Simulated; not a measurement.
Chalcopyrite AgGaSe₂ was calculated with revPBE (plane waves, PAW).

Run with plane-wave cutoff 520 eV, 8×8×8 k mesh, Fermi–Dirac smearing 0.01 eV, no spin polarisation, scalar-relativistic PAW data made under PBE.

The cell is scaled about its equilibrium volume:

Shape and atoms are relaxed at each volume.

```tsv
V (Å³/atom)	P (GPa)	direct gap at Γ (eV)	c (Å)	a (Å)
25.477	2.03	0.351	11.164	6.043
26.007	0.96	0.304	11.259	6.079
26.538	0.01	0.263	11.347	6.117
27.069	-0.83	0.225	11.436	6.154
27.600	-1.58	0.189	11.520	6.191
```

A straight line through the gaps at Γ against ln V gives a volume deformation potential dE_g(Γ)/d ln V of -2.0 eV: the gap at Γ widens under compression.

Measured, for comparison: band gap 1.83 eV (temperature not stated, no zero-point or thermal correction, direct or pseudo-direct at Γ; as tabulated in Ghosh et al. (2024), arXiv:2401.16805).

Spin–orbit coupling is not included; it can close a gap this small.
